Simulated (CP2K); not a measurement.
# UPBE/DZVP-MOLOPT-SR-GTH (core potential) run of NCO (SMILES [N]=C=O)

Aim: the vertical doublet–quartet gap of NCO at UPBE/DZVP-MOLOPT-SR-GTH (core potential), from 2 runs. 

Program for the calculation: CP2K 2026.2.

4 further runs of the same task are left out: 2 that didn't finish, 2 set aside as unsound or not needed.

**Experimental background.**

From NIST CCCBDB, for the gas: dipole moment 0.64 D.

The runs below are set against these values where they give the same quantity.

## Step 1: The system as given

The species is NCO (3 atoms), meant as a doublet with charge 0. As SMILES, `[N]=C=O`. The shape is that of a PBE0-D4/def2-TZVP optimisation.

Bond lengths: N1–C2 1.222 Å, C2–O3 1.171 Å. Angles: N1–C2–O3 180.0°.

## Step 2: The energy at UPBE/DZVP-MOLOPT-SR-GTH (core potential)

Contents of calc.inp:

```
&FORCE_EVAL
    METHOD QUICKSTEP
    &DFT
        BASIS_SET_FILE_NAME BASIS_MOLOPT
        POTENTIAL_FILE_NAME GTH_POTENTIALS
        MULTIPLICITY 2
        UKS T
        &QS
            METHOD GPW
            EPS_DEFAULT 1.0E-10
        &END QS
        ! plane-wave cutoff in Ry
        &MGRID
            CUTOFF 400
            REL_CUTOFF 50
            NGRIDS 4
        &END MGRID
        ! cluster boundary conditions
        &POISSON
            PERIODIC NONE
            POISSON_SOLVER MULTIPOLE
        &END POISSON
        &SCF
            SCF_GUESS ATOMIC
            EPS_SCF 1.0E-06
            MAX_SCF 50
            &OT
                MINIMIZER CG
                PRECONDITIONER FULL_ALL
            &END OT
            &OUTER_SCF
                EPS_SCF 1.0E-06
                MAX_SCF 8
            &END OUTER_SCF
        &END SCF
        ! exchange and correlation
        &XC
            &XC_FUNCTIONAL PBE
            &END XC_FUNCTIONAL
        &END XC
        ! extra output
        &PRINT
            &MOMENTS
                PERIODIC F
                REFERENCE COM
                MAX_MOMENT 1
            &END MOMENTS
            &MO_CUBES
                NLUMO 5
                NHOMO -1
                WRITE_CUBE F
            &END MO_CUBES
            &HIRSHFELD OFF
            &END HIRSHFELD
        &END PRINT
    &END DFT
    ! structure
    &SUBSYS
        &CELL
            ABC 8.9 7.8 8.2
            PERIODIC NONE
        &END CELL
        &COORD
            N      0.968200     0.423100     0.579200
            C     -0.013800    -0.006000    -0.008300
            O     -0.954400    -0.417100    -0.571000
        &END COORD
        &TOPOLOGY
            &CENTER_COORDINATES
            &END CENTER_COORDINATES
        &END TOPOLOGY
        &KIND N
            BASIS_SET DZVP-MOLOPT-SR-GTH-q5
            POTENTIAL GTH-PBE-q5
        &END KIND
        &KIND C
            BASIS_SET DZVP-MOLOPT-SR-GTH-q4
            POTENTIAL GTH-PBE-q4
        &END KIND
        &KIND O
            BASIS_SET DZVP-MOLOPT-SR-GTH-q6
            POTENTIAL GTH-PBE-q6
        &END KIND
    &END SUBSYS
&END FORCE_EVAL

&GLOBAL
    PROJECT calc
    RUN_TYPE ENERGY
    PRINT_LEVEL MEDIUM
&END GLOBAL
```

Command:

```bash
$ OMP_NUM_THREADS=1 cp2k.psmp calc.inp > calc.out
```

Log:

```text
CP2K| version string:                                       CP2K version 2026.2
[...]
 GLOBAL| Method name                                                        CP2K
[...]
 GLOBAL| Run type                                                         ENERGY
[...]
 DFT| Spin unrestricted (spin-polarized) Kohn-Sham calculation               UKS
 DFT| Multiplicity                                                             2
[...]
 DFT| Charge                                                                   0
[...]
 FUNCTIONAL| PBE:
 QS| Method:                                                                 GPW
[...]
 QS| Density cutoff [a.u.]:                                                200.0
[...]
 QS| Relative density cutoff [a.u.]:                                        25.0
[...]
                             - Atoms:                                          3
[...]
                             - Spherical basis functions:                     39
[...]
 Number of electrons:                                                          8
[...]
     1 OT CG       0.15E+00    0.8     0.13923729       -29.5502372635 -2.96E+01
[...]
    31 OT CG       0.16E+00    0.9     0.00000054       -31.5692374191 -5.45E-11
  *** SCF run converged in    31 steps ***
[...]
  Overlap energy of the core charge distribution:               0.00000275158860
  Self energy of the core charge distribution:                -79.71183384550949
  Core Hamiltonian energy:                                     23.05918882119510
  Hartree energy:                                              32.70849084949561
  Exchange-correlation energy:                                 -7.62508599586627
  Total energy:                                               -31.56923741909646
[...]
                     Mulliken Population Analysis
 #  Atom  Element  Kind  Atomic population (alpha,beta) Net charge  Spin moment
       1     N        1         2.998499     2.336708    -0.335206     0.661791
       2     C        2         1.784106     1.786861     0.429033    -0.002755
       3     O        3         3.217395     2.876432    -0.093827     0.340964
 # Total charge and spin        8.000000     7.000000    -0.000000     1.000000
[...]
  Dipole moment [Debye]
    X= -0.6489809E+00 Y= -0.2851036E+00 Z= -0.3895140E+00  Total=      0.8088148
[...]
 HOMO - LUMO gap [eV] :    0.593412
 ENERGY| Total FORCE_EVAL ( QS ) energy [hartree]            -31.569237419096456
[...]
```

Run time: 44 s. Hardware: 1 thread of Arm Neoverse V2, shared host; peak memory 0.61 GiB.

## Step 3: The quartet

Edit calc.inp of step 2 so:

```diff
@@ -1,3 +1,3 @@
 &FORCE_EVAL
-    METHOD QUICKSTEP
+    METHOD QS
     &DFT
@@ -5,4 +5,5 @@
         POTENTIAL_FILE_NAME GTH_POTENTIALS
-        MULTIPLICITY 2
-        UKS T
+        MULTIPLICITY 4
+        UNRESTRICTED_KOHN_SHAM T
+        ! Quickstep
         &QS
@@ -11,3 +12,2 @@
         &END QS
-        ! plane-wave cutoff in Ry
         &MGRID
@@ -17,3 +17,2 @@
         &END MGRID
-        ! cluster boundary conditions
         &POISSON
@@ -25,5 +24,5 @@
             EPS_SCF 1.0E-06
-            MAX_SCF 50
+            MAX_SCF 30
             &OT
-                MINIMIZER CG
+                MINIMIZER DIIS
                 PRECONDITIONER FULL_ALL
@@ -32,6 +31,6 @@
                 EPS_SCF 1.0E-06
-                MAX_SCF 8
+                MAX_SCF 10
             &END OUTER_SCF
         &END SCF
-        ! exchange and correlation
+        ! functional
         &XC
@@ -40,3 +39,2 @@
         &END XC
-        ! extra output
         &PRINT
@@ -56,4 +54,4 @@
     &END DFT
-    ! structure
     &SUBSYS
+        ! box in angstrom
         &CELL
@@ -87,3 +85,3 @@
 &GLOBAL
-    PROJECT calc
+    PROJECT_NAME calc
     RUN_TYPE ENERGY
```

Command:

```bash
$ OMP_NUM_THREADS=1 cp2k.psmp calc.inp > calc.out
```

Log:

```text
CP2K| version string:                                       CP2K version 2026.2
[...]
 GLOBAL| Method name                                                        CP2K
[...]
 GLOBAL| Run type                                                         ENERGY
[...]
 DFT| Spin unrestricted (spin-polarized) Kohn-Sham calculation               UKS
 DFT| Multiplicity                                                             4
[...]
 DFT| Charge                                                                   0
[...]
 FUNCTIONAL| PBE:
 QS| Method:                                                                 GPW
[...]
 QS| Density cutoff [a.u.]:                                                200.0
[...]
 QS| Relative density cutoff [a.u.]:                                        25.0
[...]
                             - Atoms:                                          3
[...]
                             - Spherical basis functions:                     39
[...]
 Number of electrons:                                                          9
[...]
     1 OT DIIS     0.15E+00    0.8     0.11412958       -29.7514254554 -2.98E+01
[...]
     5 OT DIIS     0.15E+00    0.9     0.00000088       -31.3287099925 -4.02E-10
  *** SCF run converged in     5 steps ***
[...]
  Overlap energy of the core charge distribution:               0.00000275158860
  Self energy of the core charge distribution:                -79.71183384550949
  Core Hamiltonian energy:                                     23.55958341491234
  Hartree energy:                                              32.52779847422810
  Exchange-correlation energy:                                 -7.70426078768346
  Total energy:                                               -31.32870999246391
[...]
                     Mulliken Population Analysis
 #  Atom  Element  Kind  Atomic population (alpha,beta) Net charge  Spin moment
       1     N        1         3.375504     1.852800    -0.228305     1.522704
       2     C        2         2.223395     1.469663     0.306943     0.753732
       3     O        3         3.401101     2.677537    -0.078638     0.723564
 # Total charge and spin        9.000000     6.000000    -0.000000     3.000000
[...]
  Dipole moment [Debye]
    X= -0.1625033E+00 Y= -0.7108101E-01 Z= -0.9689939E-01  Total=      0.2021122
[...]
 HOMO - LUMO gap [eV] :    2.901058
 ENERGY| Total FORCE_EVAL ( QS ) energy [hartree]            -31.328709992463914
[...]
```

Wall time 32 s (1 thread of Arm Neoverse V2, shared host); peak memory 0.61 GiB.

## Step 4: Results

At UPBE/DZVP-MOLOPT-SR-GTH (core potential):

```
                                        quantity         value
                           doublet: total energy  -31.56924 Eh
                          doublet: dipole moment        0.81 D
     doublet: HOMO energy (highest over α and β)      -7.63 eV
      doublet: LUMO energy (lowest over α and β)      -7.04 eV
                                   doublet: ⟨S²⟩         0.757
                           quartet: total energy  -31.32871 Eh
                          quartet: dipole moment        0.20 D
     quartet: HOMO energy (highest over α and β)      -0.78 eV
                                   quartet: ⟨S²⟩         3.762
vertical energy of the quartet above the doublet      6.545 eV
```

What this shows: At this shape the quartet lies 6.55 eV (632 kJ/mol) above the doublet. Experiment gives 0.64 D for the dipole moment (NIST CCCBDB), so the computed value is 0.17 D (26 %) too high.
